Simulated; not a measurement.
With DFT-PBEsol with PAW potentials, AlRu in the CsCl type structure (Pm-3m) relaxes to a = 2.976 Å. Its formation energy from the elements is -0.62 eV/atom, with no fitted shifts.

Electronic character: metallic (no gap).

An equation-of-state fit gives a bulk modulus of 219 GPa. The relaxed-ion elastic constants in GPa are C11 = 340, C12 = 159, C44 = 136. The elastic constants imply a Debye temperature near 531 K. The phonon dispersion is stable (no imaginary branch). The highest mode at Γ lies at 321 cm⁻¹.

Measured, for comparison: ΔH_f (eV/atom) -0.64 [room temperature; 298 K; as given in Amanda Wang, Ryan Kingsbury, Matthew McDermott et al., Scientific Reports (2021), doi:10.1038/s41598-021-94550-5] against -0.62. The calculation is for a static lattice.

The PBEsol relaxation kept the symmetry of its start. The run is not spin-polarised. As this level gives no gap, shear constants depend on the k-mesh and smearing (Fermi–Dirac, 0.1 eV here). As this level gives no gap, phonon frequencies hold no LO–TO term and depend on the k-mesh and smearing (Fermi–Dirac, 0.1 eV here). The references are the lowest solids computed at this level, not always the standard phases. Scalar-relativistic: spin–orbit coupling is off unless named, which matters more the heavier the elements.

Potentials: the later of the program's two PAW sets.
